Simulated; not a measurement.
**CH₃B (triplet): one geometry, many settings at distance B1–C2 = 1.358 Å**

What do other methods and options give for CH₃B (triplet) at this geometry, and how long do they take?

Program: an electronic-structure code, Gaussian basis. Level of theory: the settings change from run to run. These are calculated values, not measurements.

21 further runs of the same task are left out: 18 that didn't finish, 3 set aside as unsound or not needed.

### Step 1. What is computed

The geometry derives from a PBE0/def2-TZVP stationary point (not a proven minimum). One bond is set to the value named and the two fragments are kept rigid.

5 atoms, charge 0, spin multiplicity 3.

Atoms are counted from 1 here; the program's logs count them from 0.

Bond lengths: B1–C2 1.358 Å, B1–H3 1.194 Å, C2–H4 1.092 Å, C2–H5 1.087 Å. Angles: C2–B1–H3 128.3°, B1–C2–H4 123.5°, B1–C2–H5 123.0°, H4–C2–H5 113.6°.

### Step 2. HF/def2-mTZVP

in.yaml

```yaml
crystal:
  periodic: [false, false, false]
  atoms:
    - {symbol: B, position_ang: [0.000000, -0.153771, 0.739796]}
    - {symbol: C, position_ang: [0.000000, 0.058085, -0.601577]}
    - {symbol: H, position_ang: [0.000000, 0.656737, 1.616066]}
    - {symbol: H, position_ang: [0.000000, 1.051384, -1.054263]}
    - {symbol: H, position_ang: [0.000000, -0.750943, -1.328287]}
basis:
  gaussian: {orbitals: def2-mTZVP}
magnetization: {spin_polarized: true, initial_magnetization: 2}
hamiltonian: {xc: hf}
output: {orbitals: {seedname: orbitals}}
```

Run with:

```console
$ dft run in.yaml --threads 1 --pin off --events-out ev --progress --plain --max-ram 2393MiB
```

Output:

```text
Functional definition: HF
  name "HF"
  cite "Fock, Z. Phys. 61, 126 (1930) doi:10.1007/BF01340294"
  parent pbe
  exchange = exact_x
  correlation = 0
459 factors; integrals over basis functions are off by at most 1.2e-3 eV
mean field evaluation 1: about -1745.0506 eV, gradient 1.4e1 eV
mean field evaluation 2: about -1745.0535 eV, gradient 1.4e1 eV
mean field evaluation 4: about -1746.4989 eV, gradient 1.7e0 eV
mean field evaluation 8: about -1746.5376 eV, gradient 1.0e-3 eV
mean field -1746.53760902 eV, -64.1840732859 hartree, gradient 2.7e-5 eV, S^2 2.006122; 0 other end points of the search recorded, 0 dependent functions left out
reference -1746.53760902 eV, -64.1840732859 hartree; 8, 6 occupied and 39, 41 virtual orbitals, 459 factors
Total energy: -1746.53760902 eV, -64.1840732859 hartree
```

It took 0.24 s on 1 thread of Arm Neoverse V2, shared host.

From the report: ⟨S²⟩ of the determinant 2.006 (pure triplet: 2.00).

### Step 3. CISD/cc-pVDZ

Edit in.yaml of step 2 so:

```diff
@@ -9,5 +9,6 @@
 basis:
-  gaussian: {orbitals: def2-mTZVP}
-magnetization: {spin_polarized: true, initial_magnetization: 2}
-hamiltonian: {xc: hf}
-output: {orbitals: {seedname: orbitals}}
+  gaussian: {orbitals: cc-pVDZ}
+magnetization: {spin_polarized: false, initial_magnetization: 2}
+correlation: {active_space: {ras: {orbitals: [4, 2, 35], electrons: 10, max_holes: 2, max_particles: 2}, fixed_orbitals: true}}
+scf: {lower_state_search: off}
+output: {forces: true}
```

The command is unchanged.

Output, cut to the lines that bear on the results:

```text
Functional definition: HF
  name "HF"
  cite "Fock, Z. Phys. 61, 126 (1930) doi:10.1007/BF01340294"
  parent pbe
[...]
392 factors; integrals over basis functions are off by at most 1.3e-3 eV
[...]
mean field -1746.12651308 eV, -64.1689657885 hartree, gradient 1.6e-6 eV, S^2 2.000000; 0 other end points of the search recorded, 0 dependent functions left out
reference -1746.12651308 eV, -64.1689657885 hartree; 8, 6 occupied and 35, 37 virtual orbitals, 392 factors
state -1751.50663848 eV, -64.3666817502 hartree
[...]
Total energy: -1751.50663848 eV, -64.3666817502 hartree
Atom 0 at     0.000000    -0.153771     0.739796 Å, force    -0.000000    -1.320444     7.806358 eV/Å
Atom 1 at     0.000000     0.058085    -0.601577 Å, force     0.000000     1.041349    -7.388413 eV/Å
Atom 2 at     0.000000     0.656737     1.616066 Å, force     0.000000     0.153030     0.285202 eV/Å
Atom 3 at     0.000000     1.051384    -1.054263 Å, force     0.000000     0.309275    -0.291004 eV/Å
Atom 4 at     0.000000    -0.750943    -1.328287 Å, force     0.000000    -0.183210    -0.412144 eV/Å
Dipole moment:    -0.000000     0.130867    -0.360871 e Å
Checks for a lower state left out: starts, cluster_reference, orbital_swaps, neighbouring_geometries, increment
```

It took 3 s on 1 thread of Arm Neoverse V2, shared host.

From the report: 90,660 determinants.

### Step 4. MP2 on ROHF/cc-pVDZ

Edit in.yaml of step 3 so:

```diff
@@ -11,4 +11,3 @@
 magnetization: {spin_polarized: false, initial_magnetization: 2}
-correlation: {active_space: {ras: {orbitals: [4, 2, 35], electrons: 10, max_holes: 2, max_particles: 2}, fixed_orbitals: true}}
-scf: {lower_state_search: off}
+correlation: {method: mp2, electrons: outside_noble_gas}
 output: {forces: true}
```

The command is unchanged.

Output, cut to the lines that bear on the results:

```text
Functional definition: HF
  name "HF"
  cite "Fock, Z. Phys. 61, 126 (1930) doi:10.1007/BF01340294"
  parent pbe
[...]
392 factors; integrals over basis functions are off by at most 1.3e-3 eV
[...]
mean field -1746.12651308 eV, -64.1689657885 hartree, gradient 1.6e-6 eV, S^2 2.000000; 0 other end points of the search recorded, 0 dependent functions left out
[...]
2 core orbitals not correlated: weight in the atoms' cores, before any rotation towards them, 1.000 or more for the frozen orbitals, at most 0.000 for the correlated occupied ones
reference -1746.12651308 eV, -64.1689657885 hartree; 6, 4 occupied and 35, 37 virtual orbitals, 392 factors
second order -4.78757481 eV of doubles, -0.05435458 eV of singles
[...]
Total energy: -1750.96844247 eV, -64.3469034116 hartree
Atom 0 at     0.000000    -0.153771     0.739796 Å, force    -0.000000    -1.305344     7.782769 eV/Å
Atom 1 at     0.000000     0.058085    -0.601577 Å, force     0.000000     1.042989    -7.367397 eV/Å
Atom 2 at     0.000000     0.656737     1.616066 Å, force     0.000000     0.140084     0.269242 eV/Å
Atom 3 at     0.000000     1.051384    -1.054263 Å, force     0.000000     0.299162    -0.284855 eV/Å
Atom 4 at     0.000000    -0.750943    -1.328287 Å, force     0.000000    -0.176891    -0.399759 eV/Å
Dipole moment:    -0.000000     0.132032    -0.365346 e Å
```

Run time: 0.39 s. Hardware: 1 thread of Arm Neoverse V2, shared host.

### Step 5. BCCD/cc-pVDZ

Edit in.yaml of step 4 so:

```diff
@@ -10,4 +10,5 @@
   gaussian: {orbitals: cc-pVDZ}
-magnetization: {spin_polarized: false, initial_magnetization: 2}
-correlation: {method: mp2, electrons: outside_noble_gas}
-output: {forces: true}
+magnetization: {spin_polarized: true, initial_magnetization: 2}
+hamiltonian: {xc: {name: PBE}}
+correlation: {method: bccd, electrons: all}
+scf: {lower_state_search: off}
```

The command is unchanged.

Output, cut to the lines that bear on the results:

```text
Functional definition: PBE
  name "PBE"
  cite "Perdew, Burke & Ernzerhof, Phys. Rev. Lett. 77, 3865 (1996) doi:10.1103/PhysRevLett.77.3865"
  parent pbe
[...]
392 factors; integrals over basis functions are off by at most 1.3e-3 eV
[...]
mean field -1754.67377309 eV, -64.4830718003 hartree, gradient 1.7e-6 eV, S^2 2.002603; 0 other end points of the search recorded, 0 dependent functions left out
reference -1745.89093679 eV, -64.1603085196 hartree; 8, 6 occupied and 35, 37 virtual orbitals, 392 factors
second order -5.06620109 eV of doubles, -0.23767154 eV of singles
cycle   1  -5.85370711 eV  change   -5.5e-1 eV  update   4.6e-2
[...]
cycle   9  -6.03827818 eV  change    4.0e-6 eV  update   7.8e-6
Total energy: -1751.92921497 eV, -64.3822111498 hartree
Checks for a lower state left out: stability, starts, cluster_reference, orbital_swaps, neighbouring_geometries, increment
```

It took 1.2 s on 1 thread of Arm Neoverse V2, shared host.

From the report: ⟨S²⟩ of the determinant 2.003 (pure triplet: 2.00); correlation -6.0383 eV; largest double amplitude 0.02.

### Step 6. BCCD on ROHF/cc-pVDZ

Edit in.yaml of step 5 so:

```diff
@@ -10,5 +10,6 @@
   gaussian: {orbitals: cc-pVDZ}
-magnetization: {spin_polarized: true, initial_magnetization: 2}
-hamiltonian: {xc: {name: PBE}}
+magnetization: {spin_polarized: false, initial_magnetization: 2}
+hamiltonian: {pseudopotentials: {relativity: none}}
 correlation: {method: bccd, electrons: all}
-scf: {lower_state_search: off}
+accuracy: high
+output: {forces: true}
```

Launched as before.

Output, cut to the lines that bear on the results:

```text
Functional definition: HF
  name "HF"
  cite "Fock, Z. Phys. 61, 126 (1930) doi:10.1007/BF01340294"
  parent pbe
[...]
959 factors; integrals over basis functions are off by at most 3.0e-9 eV
[...]
mean field -1746.12652965 eV, -64.1689663975 hartree, gradient 1.0e-8 eV, S^2 2.000000; 1 other end points of the search recorded, 0 dependent functions left out
determinant -1746.12652965 eV, -64.1689663975 hartree, with singles and doubles -1751.93186926 eV, -64.3823086933 hartree
determinant -1742.75742370 eV, -64.0451540376 hartree, with singles and doubles -1748.75779174 eV, -64.2656634960 hartree
reference -1746.12652965 eV, -64.1689663975 hartree; 8, 6 occupied and 35, 37 virtual orbitals, 959 factors
second order -4.90459781 eV of doubles, -0.05492086 eV of singles
cycle   1  -5.80340707 eV  change    1.9e-3 eV  update   2.1e-3
[...]
cycle  17  -5.80268956 eV  change  -3.0e-10 eV  update   1.3e-9
[...]
Total energy: -1751.92921921 eV, -64.3822113058 hartree
Atom 0 at     0.000000    -0.153771     0.739796 Å, force     0.000000    -1.340133     7.776055 eV/Å
Atom 1 at     0.000000     0.058085    -0.601577 Å, force    -0.000000     1.009106    -7.316035 eV/Å
Atom 2 at     0.000000     0.656737     1.616066 Å, force    -0.000000     0.183972     0.335792 eV/Å
Atom 3 at     0.000000     1.051384    -1.054263 Å, force    -0.000000     0.385321    -0.326447 eV/Å
Atom 4 at     0.000000    -0.750943    -1.328287 Å, force     0.000000    -0.238266    -0.469364 eV/Å
Dipole moment:    -0.000000     0.131839    -0.360358 e Å
```

Wall time 14 s (1 thread of Arm Neoverse V2, shared host); peak memory 0.34 GiB.

From the report: correlation -5.8027 eV; largest double amplitude 0.02.

### Step 7. CCSD/def2-mTZVP

Edit in.yaml of step 6 so:

```diff
@@ -9,6 +9,6 @@
 basis:
-  gaussian: {orbitals: cc-pVDZ}
-magnetization: {spin_polarized: false, initial_magnetization: 2}
-hamiltonian: {pseudopotentials: {relativity: none}}
-correlation: {method: bccd, electrons: all}
+  gaussian: {orbitals: def2-mTZVP}
+magnetization: {spin_polarized: true, initial_magnetization: 2}
+hamiltonian: {xc: {name: r2SCAN}}
+correlation: {method: ccsd, electrons: outside_noble_gas}
 accuracy: high
```

Launched as before.

Output, cut to the lines that bear on the results:

```text
Functional definition: r2SCAN
  name "r2SCAN"
  cite "Furness, Kaplan, Ning, Perdew & Sun, J. Phys. Chem. Lett. 11, 8208 (2020) doi:10.1021/acs.jpclett.0c02405"
  cite "Furness, Kaplan, Ning, Perdew & Sun, J. Phys. Chem. Lett. 11, 9248 (2020) doi:10.1021/acs.jpclett.0c03077"
  parent r2scan
[...]
964 factors; integrals over basis functions are off by at most 3.6e-9 eV
[...]
mean field -1756.92839057 eV, -64.5659274647 hartree, gradient 3.2e-8 eV, S^2 2.004589; 0 other end points of the search recorded, 0 dependent functions left out
2 core orbitals not correlated: weight in the atoms' cores, before any rotation towards them, 1.000 or more for the frozen orbitals, at most 0.000 for the correlated occupied ones
reference -1746.32104954 eV, -64.1761148716 hartree; 6, 4 occupied and 39, 41 virtual orbitals, 964 factors
second order -4.70098462 eV of doubles, -0.14071798 eV of singles
cycle   1  -5.26430960 eV  change   -4.2e-1 eV  update   4.8e-2
[...]
cycle  21  -5.45696241 eV  change   4.4e-11 eV  update  5.8e-10
[...]
Total energy: -1751.77801194 eV, -64.3766545412 hartree
Atom 0 at     0.000000    -0.153771     0.739796 Å, force    -0.000000    -0.910764     7.173721 eV/Å
Atom 1 at     0.000000     0.058085    -0.601577 Å, force     0.000000     0.921201    -6.775674 eV/Å
Atom 2 at     0.000000     0.656737     1.616066 Å, force     0.000000    -0.115391    -0.006404 eV/Å
Atom 3 at     0.000000     1.051384    -1.054263 Å, force    -0.000000    -0.000405    -0.192625 eV/Å
Atom 4 at     0.000000    -0.750943    -1.328287 Å, force    -0.000000     0.105360    -0.199017 eV/Å
Dipole moment:    -0.000000     0.151837    -0.353970 e Å
```

Run time: 18 s. Hardware: 1 thread of Arm Neoverse V2, shared host; peak memory 0.27 GiB.

From the report: ⟨S²⟩ of the determinant 2.005 (pure triplet: 2.00); correlation -5.4570 eV; T1 0.011; largest double amplitude 0.02. The orbitals are Kohn-Sham ones, so correlation energy and T1 don't compare with those on Hartree-Fock orbitals.

### Step 8. The runs in one table

Where basis and cores are those of an earlier UCCSDT(Q)/cc-pVDZ run (-1751.9749 eV), and the state is the same kind, the miss against it is given.

```
                               level         correlated  functions  energy (eV)  from UCCSDT(Q) (meV)    time
                       HF/def2-mTZVP                            47   -1746.5376                        0.24 s
                        CISD/cc-pVDZ  outside noble gas         43   -1751.5066                 468.2     3 s
                 MP2 on ROHF/cc-pVDZ  outside noble gas         43   -1750.9684                1006.4  0.39 s
      BCCD/cc-pVDZ (on PBE orbitals)                all         43   -1751.9292                         1.2 s
                BCCD on ROHF/cc-pVDZ                all         43   -1751.9292                          14 s
CCSD/def2-mTZVP (on r2SCAN orbitals)  outside noble gas         47   -1751.7780                          18 s
```

### Step 9. Results

| quantity | value |
| --- | --- |
| runs | 6 |
| quickest | HF/def2-mTZVP, 0.24 s |
| slowest | CCSD/def2-mTZVP (on r2SCAN orbitals), 18 s |

Total energies in different bases, with other cores or another treatment of relativity can't be set against each other. CCSD/def2-mTZVP (on r2SCAN orbitals) took 73 times as long as HF/def2-mTZVP; the jobs differ in more than the method. Among the correlated runs with a miss given, it spans +468 to +1006 meV.
